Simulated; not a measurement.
CaB$_{6}$:
```cif
data_B6Ca
_chemical_formula_sum 'Ca1 B6'
_space_group_name_H-M_alt 'P 1'
_space_group_IT_number 1
_cell_length_a 4.12724
_cell_length_b 4.12724
_cell_length_c 4.12724
_cell_angle_alpha 90.000
_cell_angle_beta 90.000
_cell_angle_gamma 90.000
loop_
_space_group_symop_operation_xyz
  'x, y, z'
loop_
_atom_site_label
_atom_site_type_symbol
_atom_site_fract_x
_atom_site_fract_y
_atom_site_fract_z
_atom_site_occupancy
Ca1 Ca 0.00000 0.00000 0.00000 1
B1 B 0.20161 0.50000 0.50000 1
B2 B 0.79839 0.50000 0.50000 1
B3 B 0.50000 0.20161 0.50000 1
B4 B 0.50000 0.79839 0.50000 1
B5 B 0.50000 0.50000 0.20161 1
B6 B 0.50000 0.50000 0.79839 1
```

Relaxed with PBEsol.

Problem. Decompose the optical modes at the zone centre into irreducible representations, and say which are infrared and Raman allowed.

Solution. Point group m-3m: Γ_opt = A1g + Eg + T1g + 2T1u + T2g + T2u. Infrared: T1u. Raman: A1g, Eg, T2g.

Problem. Assign frequencies (DFPT, PBEsol (plane waves, PAW)).

Solution. T1u 120, T2u 482, T1g 585, T2g 791, T1u 885, Eg 1158, A1g 1284 cm⁻¹.

Space group Pm-3m. The PBEsol relaxation kept the symmetry of its start; of distortions, only those at the zone centre were tested. The measured gap is 1.00 eV (temperature not stated; as given in Zhigang Wu, D. J. Singh, R. E. Cohen, Physical Review B (2004), arXiv:cond-mat/0401246), which this level misses. As this level gives no gap, phonon frequencies hold no LO–TO term and depend on the k-mesh and smearing (Fermi–Dirac, 0.1 eV here).

Potentials: the later of the program's two PAW sets.
